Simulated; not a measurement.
# The magnesium atom (singlet): density functionals in 6-31++G**

Aim: run the magnesium atom (singlet) with a set of functionals in one basis and compare levels, spin and time.

Method: 6-31++G**, all electrons in the functionals, frozen cores in the correlation of double hybrids and RPA; program: unnamed code, Gaussian basis.

To be run: SPW92, PBE, BLYP, revPBE, r2SCAN, B97M-V, PBE0, B3LYP, r2SCANh, r2SCAN0, BHLYP, CAM-B3LYP, wB97X-V, wB97M-V, HSE06, B2PLYP, PBE-QIDH, RPA-PBE.

### Step 1. The atom

A free atom, in its lowest state of this spin that the program finds.

1 atom, charge 0, spin multiplicity 1.

No dispersion term is added; B97M-V, wB97X-V, wB97M-V hold VV10 nonlocal correlation. B3LYP takes the VWN-RPA correlation. HSE06 is the plane-wave form.

### Step 2. SPW92 (restricted)

File in.yaml:

```yaml
crystal:
  periodic: [false, false, false]
  atoms:
    - {symbol: Mg, position_ang: [0.000000, 0.000000, 0.000000]}
basis:
  gaussian: {orbitals: "6-31++G**"}
hamiltonian: {xc: {name: SPW92}}
```

Command:

```console
$ dft run in.yaml --threads 1 --pin off --events-out ev --progress --plain --max-ram 2393MiB
```

Output:

```text
Functional definition: SPW92
  name "SPW92"
  cite "Dirac, Proc. Camb. Phil. Soc. 26, 376 (1930) doi:10.1017/S0305004100016108"
  cite "Slater, Phys. Rev. 81, 385 (1951) doi:10.1103/PhysRev.81.385"
  cite "Perdew & Wang, Phys. Rev. B 45, 13244 (1992) doi:10.1103/PhysRevB.45.13244"
  exchange = slater_x
  correlation = pw_c
178 factors; their error is unknown
mean field evaluation 1: about -5417.9658 eV, gradient 1.4e0 eV
mean field evaluation 2: about -5417.9690 eV, gradient 3.4e-1 eV
mean field evaluation 4: about -5417.9585 eV, gradient 1.8e-2 eV
mean field evaluation 8: about -5417.9585 eV, gradient 1.5e-5 eV
mean field -5417.95851801 eV, -199.1063031125 hartree, gradient 1.5e-5 eV, S^2 0.000000; 0 other end points of the search recorded, 0 dependent functions left out
reference -5417.95854467 eV, -199.1063040923 hartree; 6, 6 occupied and 17, 17 virtual orbitals, 178 factors
Total energy: -5417.95854467 eV, -199.1063040923 hartree
```

Wall time 0.15 s (1 thread of AMD EPYC 7R43, shared host).

### Step 3. PBE (restricted)

in.yaml: that of step 2 with these lines changed.

```diff
@@ -6,2 +6,3 @@
   gaussian: {orbitals: "6-31++G**"}
-hamiltonian: {xc: {name: SPW92}}
+hamiltonian: {xc: {name: PBE}}
+output: {orbitals: {seedname: orbitals}}
```

Same command.

Output:

```text
Functional definition: PBE
  name "PBE"
  cite "Perdew, Burke & Ernzerhof, Phys. Rev. Lett. 77, 3865 (1996) doi:10.1103/PhysRevLett.77.3865"
  parent pbe
  parameter kappa = 0.804
  parameter beta = 0.06672455060314922
  exchange = pbe_x(kappa = kappa, mu = beta*pi^2/3)
  correlation = pbe_c(beta = beta)
178 factors; their error is unknown
mean field evaluation 1: about -5440.3922 eV, gradient 1.1e0 eV
mean field evaluation 2: about -5440.3943 eV, gradient 2.8e-1 eV
mean field evaluation 4: about -5440.3837 eV, gradient 1.2e-2 eV
mean field evaluation 8: about -5440.3837 eV, gradient 2.5e-5 eV
mean field -5440.38366923 eV, -199.9304122196 hartree, gradient 2.5e-5 eV, S^2 0.000000; 0 other end points of the search recorded, 0 dependent functions left out
reference -5440.38369712 eV, -199.9304132447 hartree; 6, 6 occupied and 17, 17 virtual orbitals, 178 factors
Total energy: -5440.38369712 eV, -199.9304132447 hartree
```

It took 0.21 s on 1 thread of AMD EPYC 7R43, shared host.

### Step 4. BLYP (restricted)

File in.yaml:

```yaml
crystal:
  periodic: [false, false, false]
  atoms:
    - {symbol: Mg, position_ang: [0.000000, 0.000000, 0.000000]}
basis:
  gaussian: {orbitals: "6-31++G**"}
hamiltonian: {xc: {name: BLYP}}
```

Same command.

Output:

```text
Functional definition: BLYP
  name "BLYP"
  cite "Becke, Phys. Rev. A 38, 3098 (1988) doi:10.1103/PhysRevA.38.3098"
  cite "Lee, Yang & Parr, Phys. Rev. B 37, 785 (1988) doi:10.1103/PhysRevB.37.785"
  parameter beta = 0.0042
  parameter a = 0.04918
  parameter b = 0.132
  parameter c = 0.2533
  parameter d = 0.349
  exchange = b88_x(beta = beta)
  correlation = lyp_c(a = a, b = b, c = c, d = d)
178 factors; their error is unknown
mean field evaluation 1: about -5444.0757 eV, gradient 1.1e0 eV
mean field evaluation 2: about -5444.0785 eV, gradient 2.0e-1 eV
mean field evaluation 4: about -5444.0678 eV, gradient 9.3e-3 eV
mean field evaluation 8: about -5444.0678 eV, gradient 6.8e-4 eV
mean field -5444.06781912 eV, -200.0658022309 hartree, gradient 5.8e-5 eV, S^2 0.000000; 0 other end points of the search recorded, 0 dependent functions left out
reference -5444.06801973 eV, -200.0658096033 hartree; 6, 6 occupied and 17, 17 virtual orbitals, 178 factors
Total energy: -5444.06801973 eV, -200.0658096033 hartree
```

Wall time 0.27 s (1 thread of AMD EPYC 7R43, shared host).

### Step 5. revPBE (restricted)

in.yaml: that of step 4 with these lines changed.

```diff
@@ -6,2 +6,2 @@
   gaussian: {orbitals: "6-31++G**"}
-hamiltonian: {xc: {name: BLYP}}
+hamiltonian: {xc: {name: revPBE}}
```

Same command.

Output:

```text
Functional definition: revPBE
  name "revPBE"
  cite "Zhang & Yang, Phys. Rev. Lett. 80, 890 (1998) doi:10.1103/PhysRevLett.80.890"
  cite "Perdew, Burke & Ernzerhof, Phys. Rev. Lett. 77, 3865 (1996) doi:10.1103/PhysRevLett.77.3865"
  parameter kappa = 1.245
  parameter beta = 0.06672455060314922
  exchange = pbe_x(kappa = kappa, mu = beta*pi^2/3)
  correlation = pbe_c(beta = beta)
178 factors; their error is unknown
mean field evaluation 1: about -5442.5997 eV, gradient 1.1e0 eV
mean field evaluation 2: about -5442.6016 eV, gradient 2.9e-1 eV
mean field evaluation 4: about -5442.5910 eV, gradient 9.9e-3 eV
mean field evaluation 8: about -5442.5910 eV, gradient 6.2e-5 eV
mean field -5442.59104250 eV, -200.0115316910 hartree, gradient 6.2e-5 eV, S^2 0.000000; 0 other end points of the search recorded, 0 dependent functions left out
reference -5442.59107902 eV, -200.0115330331 hartree; 6, 6 occupied and 17, 17 virtual orbitals, 178 factors
Total energy: -5442.59107902 eV, -200.0115330331 hartree
```

Run time: 0.24 s. Hardware: 1 thread of AMD EPYC 7R43, shared host.

### Step 6. r2SCAN (restricted)

in.yaml: that of step 5 with these lines changed.

```diff
@@ -6,2 +6,2 @@
   gaussian: {orbitals: "6-31++G**"}
-hamiltonian: {xc: {name: revPBE}}
+hamiltonian: {xc: {name: r2SCAN}}
```

The command is unchanged.

Output:

```text
Functional definition: r2SCAN
  name "r2SCAN"
  cite "Furness, Kaplan, Ning, Perdew & Sun, J. Phys. Chem. Lett. 11, 8208 (2020) doi:10.1021/acs.jpclett.0c02405"
  cite "Furness, Kaplan, Ning, Perdew & Sun, J. Phys. Chem. Lett. 11, 9248 (2020) doi:10.1021/acs.jpclett.0c03077"
  parent r2scan
  parameter k0 = 0.174
  parameter k1 = 0.065
  parameter a1 = 4.9479
  exchange = r2scan_x(k0 = k0, k1 = k1, a1 = a1)
  correlation = r2scan_c
178 factors; their error is unknown
mean field evaluation 1: about -5442.8653 eV, gradient 7.3e-1 eV
mean field evaluation 2: about -5442.8662 eV, gradient 1.9e-1 eV
mean field evaluation 4: about -5442.8556 eV, gradient 6.5e-3 eV
mean field evaluation 8: about -5442.8556 eV, gradient 6.6e-5 eV
mean field -5442.85564383 eV, -200.0212556106 hartree, gradient 6.6e-5 eV, S^2 0.000000; 0 other end points of the search recorded, 0 dependent functions left out
reference -5442.85565130 eV, -200.0212558854 hartree; 6, 6 occupied and 17, 17 virtual orbitals, 178 factors
Total energy: -5442.85565130 eV, -200.0212558854 hartree
```

Wall time 0.48 s (1 thread of AMD EPYC 7R43, shared host).

### Step 7. B97M-V (restricted)

in.yaml: that of step 6 with these lines changed.

```diff
@@ -6,2 +6,2 @@
   gaussian: {orbitals: "6-31++G**"}
-hamiltonian: {xc: {name: r2SCAN}}
+hamiltonian: {xc: {name: B97M-V}}
```

Launched as before.

Output, shortened:

```text
Functional definition: B97M-V
  name "B97M-V"
  cite "Mardirossian & Head-Gordon, J. Chem. Phys. 142, 074111 (2015) doi:10.1063/1.4907719"
  cite "Becke, J. Chem. Phys. 107, 8554 (1997) doi:10.1063/1.475007"
  cite "Vydrov & Van Voorhis, J. Chem. Phys. 133, 244103 (2010) doi:10.1063/1.3521275"
  # Of w^i u^j: cxij and so on, Table III.
[...]
  gx(w, u) = cx00 + cx01*u + cx02*u^2 + (cx10 + cx11*u)*w
  gss(w, u) = css00 + css02*u^2 + css10*w + (css32*w^3 + css42*w^4)*u^2
  gos(w, u) = cos00 + cos01*u + cos03*u^3 + cos10*w + cos32*w^3*u^2
[...]
      + integral(e_c_pw_mod_opposite_spin*gos(b97_w_opposite, b97_u_opposite)) + vv10(b, c)
178 factors; their error is unknown
[...]
mean field -5442.54322418 eV, -200.0097744002 hartree, gradient 5.5e-5 eV, S^2 0.000000; 0 other end points of the search recorded, 0 dependent functions left out
reference -5442.54326844 eV, -200.0097760267 hartree; 6, 6 occupied and 17, 17 virtual orbitals, 178 factors
Total energy: -5442.54326844 eV, -200.0097760267 hartree
```

Run time: 0.84 s. Hardware: 1 thread of AMD EPYC 7R43, shared host.

### Step 8. PBE0 (restricted)

in.yaml: that of step 7 with these lines changed.

```diff
@@ -6,2 +6,3 @@
   gaussian: {orbitals: "6-31++G**"}
-hamiltonian: {xc: {name: B97M-V}}
+hamiltonian: {xc: {name: PBE0}}
+output: {orbitals: {seedname: orbitals}}
```

Same command.

Output:

```text
Functional definition: PBE0
  name "PBE0"
  cite "Adamo & Barone, J. Chem. Phys. 110, 6158 (1999) doi:10.1063/1.478522"
  cite "Perdew, Burke & Ernzerhof, Phys. Rev. Lett. 77, 3865 (1996) doi:10.1103/PhysRevLett.77.3865"
  parent pbe
  parameter a = 0.25
  parameter kappa = 0.804
  parameter beta = 0.06672455060314922
  exchange = (1 - a)*pbe_x(kappa = kappa, mu = beta*pi^2/3) + a*exact_x
  correlation = pbe_c(beta = beta)
185 factors; their error is unknown
mean field evaluation 1: about -5440.7720 eV, gradient 4.8e-1 eV
mean field evaluation 2: about -5440.7724 eV, gradient 1.0e-1 eV
mean field evaluation 4: about -5440.8834 eV, gradient 1.9e-1 eV
mean field evaluation 8: about -5440.8835 eV, gradient 1.2e-5 eV
mean field -5440.88348900 eV, -199.9487802575 hartree, gradient 1.2e-5 eV, S^2 0.000000; 0 other end points of the search recorded, 0 dependent functions left out
reference -5440.88350875 eV, -199.9487809834 hartree; 6, 6 occupied and 17, 17 virtual orbitals, 185 factors
Total energy: -5440.88350875 eV, -199.9487809834 hartree
```

Wall time 0.21 s (1 thread of AMD EPYC 7R43, shared host).

### Step 9. B3LYP (restricted)

File in.yaml:

```yaml
crystal:
  periodic: [false, false, false]
  atoms:
    - {symbol: Mg, position_ang: [0.000000, 0.000000, 0.000000]}
basis:
  gaussian: {orbitals: "6-31++G**"}
hamiltonian: {xc: {name: B3LYP}}
```

Launched as before.

Output:

```text
Functional definition: B3LYP
  name "B3LYP"
  cite "Stephens, Devlin, Chabalowski & Frisch, J. Phys. Chem. 98, 11623 (1994) doi:10.1021/j100096a001"
  cite "Becke, Phys. Rev. A 38, 3098 (1988) doi:10.1103/PhysRevA.38.3098"
  cite "Lee, Yang & Parr, Phys. Rev. B 37, 785 (1988) doi:10.1103/PhysRevB.37.785"
  cite "Vosko, Wilk & Nusair, Can. J. Phys. 58, 1200 (1980) doi:10.1139/p80-159"
  parameter a0 = 0.2
  parameter ax = 0.72
  parameter ac = 0.81
  exchange = (1 - a0 - ax)*slater_x + ax*b88_x + a0*exact_x
  correlation = (1 - ac)*vwn_rpa_c + ac*lyp_c
178 factors; their error is unknown
mean field evaluation 1: about -5444.3525 eV, gradient 5.0e-1 eV
mean field evaluation 2: about -5444.3529 eV, gradient 8.3e-2 eV
mean field evaluation 4: about -5444.4411 eV, gradient 1.7e-2 eV
mean field evaluation 8: about -5444.4411 eV, gradient 8.7e-5 eV
mean field -5444.44105296 eV, -200.0795183217 hartree, gradient 4.8e-5 eV, S^2 0.000000; 0 other end points of the search recorded, 0 dependent functions left out
reference -5444.44120116 eV, -200.0795237678 hartree; 6, 6 occupied and 17, 17 virtual orbitals, 178 factors
Total energy: -5444.44120116 eV, -200.0795237678 hartree
```

Wall time 0.27 s (1 thread of AMD EPYC 7R43, shared host).

### Step 10. r2SCANh (restricted)

in.yaml: that of step 9 with these lines changed.

```diff
@@ -6,2 +6,2 @@
   gaussian: {orbitals: "6-31++G**"}
-hamiltonian: {xc: {name: B3LYP}}
+hamiltonian: {xc: {name: r2SCANh}}
```

Launched as before.

Output, shortened:

```text
Functional definition: r2SCANh
  name "r2SCANh"
  cite "Bursch, Neugebauer, Ehlert & Grimme, J. Chem. Phys. 156, 134105 (2022) doi:10.1063/5.0086040"
  cite "Furness, Kaplan, Ning, Perdew & Sun, J. Phys. Chem. Lett. 11, 8208 (2020) doi:10.1021/acs.jpclett.0c02405"
  cite "Furness, Kaplan, Ning, Perdew & Sun, J. Phys. Chem. Lett. 11, 9248 (2020) doi:10.1021/acs.jpclett.0c03077"
  parent r2scan
[...]
178 factors; their error is unknown
[...]
mean field -5442.81738251 eV, -200.0198495330 hartree, gradient 1.4e-5 eV, S^2 0.000000; 0 other end points of the search recorded, 0 dependent functions left out
reference -5442.81738945 eV, -200.0198497881 hartree; 6, 6 occupied and 17, 17 virtual orbitals, 178 factors
Total energy: -5442.81738945 eV, -200.0198497881 hartree
```

Wall time 0.54 s (1 thread of AMD EPYC 7R43, shared host).

(Continued in part 2 of 2.)
